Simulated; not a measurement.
## Rock-salt SrTe

Method: LDA (PAW).

Numerical settings: plane-wave cutoff 520 eV, 10×10×10 k mesh, Fermi–Dirac smearing 0.01 eV, scalar-relativistic PAW data made under PBE.

Cell (relaxed at this level):

```
CELL_PARAMETERS angstrom
      0.00000     3.26289     3.26289
      3.26289     0.00000     3.26289
      3.26289     3.26289     0.00000
ATOMIC_POSITIONS crystal
  Sr 0.00000 0.00000 0.00000
  Te 0.50000 0.50000 0.50000
```

```json
{
  "bulk_modulus": "39.3 GPa",
  "band_gap": "1.44 eV",
  "smallest_direct_gap_on_the_k_points_sampled": "2.22 eV",
  "direct gap at Γ": "2.90 eV",
  "pressure derivative B′ of the bulk modulus": "4.3"
}
```

Measured, for comparison: bulk modulus 39.5 GPa (temperature not stated, not corrected to a static lattice; as tabulated in Roshan et al. (2021), arXiv:2110.13857). Computed (rounded) less measured: bulk modulus -0.5 %.

Spin–orbit coupling is not included; with these elements it can move the gap by several tenths of an eV or more.

The program is an electronic-structure code.
